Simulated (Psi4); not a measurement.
# SiS (SMILES [Si-]#[S+]): TPSSh/cc-pVTZ

Aim: the vertical ionisation energy of SiS at TPSSh/cc-pVTZ, from 2 runs. 

The results are computed with Psi4 1.11.

1 further run of the same task is left out (it didn't finish).

**Measured values to compare with.**

NIST CCCBDB quotes, for the gas: dipole moment 1.73 D.

The results are compared with them further down.

**1. The molecule**

SiS has 2 atoms, charge 0, and is taken as a singlet. As SMILES, `[Si-]#[S+]`. The bond length is the measured one.

Bond lengths: Si1–S2 1.929 Å.

**2. Energy and gradient at TPSSh/cc-pVTZ**

calc.py

```python
import psi4

psi4.set_memory(1600000000)
psi4.set_num_threads(1)
psi4.set_output_file('run.log', False)

m = psi4.geometry("""
0 1
Si     0.00000000     0.00000000     0.00000000
S      0.00000000     0.00000000     3.64588830
units au
symmetry c1
no_reorient
no_com
""")

psi4.set_options({
    'basis': 'cc-pVTZ',
    'reference': 'rks',
    'puream': True,
    'e_convergence': 1e-09,
    'd_convergence': 1e-08,
    'scf_type': 'pk',
    'dft_radial_points': 99,
    'dft_spherical_points': 590,
})

energy_value, wavefunction = psi4.gradient("tpssh", return_wfn=True)
psi4.oeprop(wavefunction, "DIPOLE", "WIBERG_LOWDIN_INDICES", "MAYER_INDICES")
print('gradient / Eh bohr^-1')
print(energy_value.np.round(6))
print(f'energy = {wavefunction.energy():.10f} Eh')
```

The run is started by

```bash
$ python calc.py
```

run.log:

```text
[...]
  Running in c1 symmetry.
[...]
  Nuclear repulsion =   61.439073709416711
[...]
  Multiplicity = 1
[...]
  Nalpha       = 15
  Nbeta        = 15
[...]
    Number of basis functions: 68
[...]
   @RKS iter   1:  -687.64492185856545   -2.25947e-01   6.78924e-03 DIIS/ADIIS
[...]
   @RKS iter  11:  -687.75016293738327   -9.09495e-13   4.65791e-10 DIIS
[...]
    Orbital Energies [Eh]
    ---------------------
    Doubly Occupied:
       1A    -88.735714     2A    -66.048167     3A     -7.862840
       4A     -5.810189     5A     -5.810189     6A     -5.809155
       7A     -5.261204     8A     -3.610432     9A     -3.610432
      10A     -3.603897    11A     -0.692679    12A     -0.423870
      13A     -0.282899    14A     -0.282899    15A     -0.274079
[...]
  @RKS Final Energy:  -687.75016293738327
   => Energetics <=
    Nuclear Repulsion Energy =             61.4390737094167108
    One-Electron Energy =               -1073.5239343816660949
    Two-Electron Energy =                 366.3700419002800572
    DFT Exchange-Correlation Energy =     -42.0353441654138891
    Empirical Dispersion Energy =           0.0000000000000000
    VV10 Nonlocal Energy =                  0.0000000000000000
    Total Energy =                       -687.7501629373832657
[...]
  -Total Gradient:
     Atom            X                  Y                   Z
    ------   -----------------  -----------------  -----------------
       1       -0.000000000000    -0.000000000000     0.008549295420
       2       -0.000000000000     0.000000000000    -0.008543089093
[...]
 Multipole Moments:
 ------------------------------------------------------------------------------------
     Multipole            Electronic (a.u.)      Nuclear  (a.u.)        Total (a.u.)
 ------------------------------------------------------------------------------------
 L = 1.  Multiply by 2.5417464519 to convert [e a0] to [Debye]
 Dipole X            :         -0.0000000            0.0000000           -0.0000000
 Dipole Y            :          0.0000000            0.0000000            0.0000000
 Dipole Z            :        -58.9645383           58.3342128           -0.6303255
 Magnitude           :                                                    0.6303255
[...]
```

On the terminal:

```text
gradient / Eh bohr^-1
[[-0.       -0.        0.008549]
 [-0.        0.       -0.008543]]
energy = -687.7501629374 Eh
```

Run time: 41 s. Hardware: 1 thread of Intel Xeon Platinum 8259CL at 2.50GHz (Skylake/Cascade Lake), shared host; peak memory 0.95 GiB.

**3. The doublet cation: the energy at UTPSSh/cc-pVTZ**

calc.in

```
memory 1.6 GB

molecule {
  1 2
  Si
  S 1 R2

  R2 = 1.929321
  symmetry c1
  no_reorient
  no_com
}

set basis cc-pVTZ
set reference uks
set puream true
set e_convergence 1e-09
set d_convergence 1e-08
set scf_type pk
set dft_radial_points 99
set dft_spherical_points 590
set maxiter 100

e_tot, wfn = energy("tpssh", return_wfn=True)
oeprop(wfn, "QUADRUPOLE", "LOWDIN_CHARGES", "MULLIKEN_CHARGES", title="TPSSH")
```

The run is started by

```bash
$ psi4 -n 1 calc.in calc.out
```

calc.out:

```text
[...]
  Running in c1 symmetry.
[...]
  Nuclear repulsion =   61.439073741528745
[...]
  Multiplicity = 2
[...]
  Nalpha       = 15
  Nbeta        = 14
[...]
    Number of basis functions: 68
[...]
   @UKS iter   1:  -687.27611533763570    1.42860e-01   5.91059e-03 ADIIS/DIIS
[...]
   @UKS iter  13:  -687.37053819606490   -6.13909e-12   2.70440e-09 DIIS
[...]
   @S^2 Observed:                7.598794714E-01
[...]
    Orbital Energies [Eh]
    ---------------------
    Alpha Occupied:
       1A    -89.036571     2A    -66.375277     3A     -8.158425
       4A     -6.113113     5A     -6.103021     6A     -6.103021
       7A     -5.582747     8A     -3.930781     9A     -3.930285
      10A     -3.930285    11A     -0.977393    12A     -0.716113
      13A     -0.576686    14A     -0.541853    15A     -0.541853
    Alpha Virtual:
      16A     -0.363940    17A     -0.363940    18A     -0.214345
      19A     -0.090575    20A     -0.063710    21A     -0.063710
      22A     -0.062062    23A     -0.062062    24A     -0.018880
      25A      0.005883    26A      0.030479    27A      0.030479
[...]
  @UKS Final Energy:  -687.37053819606490
   => Energetics <=
    Nuclear Repulsion Energy =             61.4390737415287447
    One-Electron Energy =               -1064.6313634824095971
    Two-Electron Energy =                 357.5934120390717794
    DFT Exchange-Correlation Energy =     -41.7716604942558547
    Empirical Dispersion Energy =           0.0000000000000000
    VV10 Nonlocal Energy =                  0.0000000000000000
    Total Energy =                       -687.3705381960648992
[...]
 Multipole Moments:
 ------------------------------------------------------------------------------------
     Multipole            Electronic (a.u.)      Nuclear  (a.u.)        Total (a.u.)
 ------------------------------------------------------------------------------------
 L = 1.  Multiply by 2.5417464519 to convert [e a0] to [Debye]
 Dipole X            :         -0.0000000            0.0000000           -0.0000000
 Dipole Y            :          0.0000000            0.0000000            0.0000000
 Dipole Z            :         -1.4004305            0.0013275           -1.3991030
 Magnitude           :                                                    1.3991030
 L = 2.  Multiply by 1.3450342976 to convert [e a0^2] to [Debye ang]
 Quadrupole XX       :        -15.8042915            0.0000000          -15.8042915
 Quadrupole XY       :         -0.0000000            0.0000000           -0.0000000
[...]
  Mulliken Charges: (a.u.)
   Center  Symbol    Alpha    Beta     Spin     Total
       1    SI     6.93225  6.29622  0.63603  0.77153
       2     S     8.06775  7.70378  0.36397  0.22847
   Total alpha = 15.00000, Total beta = 14.00000, Total charge =  1.00000
  Lowdin Charges: (a.u.)
   Center  Symbol    Alpha    Beta     Spin     Total
       1    SI     7.07283  6.41217  0.66066  0.51500
       2     S     7.92717  7.58783  0.33934  0.48500
  Total alpha = 15.00000, Total beta = 14.00000, Total charge =  1.00000
[...]
```

It took 24 s on 1 thread of Intel Xeon Platinum 8259CL at 2.50GHz (Skylake/Cascade Lake), shared host; peak memory 0.95 GiB.

**4. What came out**

At TPSSh/cc-pVTZ:

```
                                          quantity          value
                         singlet SiS: total energy  -687.75016 Eh
                        singlet SiS: dipole moment         1.60 D
                          singlet SiS: HOMO energy       -7.46 eV
                          singlet SiS: LUMO energy       -2.74 eV
                        singlet SiS: HOMO–LUMO gap        4.72 eV
             singlet SiS: largest force on an atom     0.440 eV/Å
                      doublet cation: total energy  -687.37054 Eh
doublet cation: HOMO energy (highest over α and β)      -14.63 eV
 doublet cation: LUMO energy (lowest over α and β)      -13.16 eV
                              doublet cation: ⟨S²⟩          0.760
vertical ionisation energy (to the doublet cation)      10.330 eV
```

What this shows: Removing an electron at fixed nuclei costs 10.33 eV (997 kJ/mol). The largest force (singlet SiS) is 0.44 eV/Å: the shape isn't a stationary point for this species at this level. −ε(HOMO) before ionisation, 7.46 eV, is 2.87 eV below this ionisation energy. At TPSSh/cc-pVTZ: Experiment gives 1.73 D for the dipole moment (NIST CCCBDB), so the computed value is 0.13 D (7 %) too low.
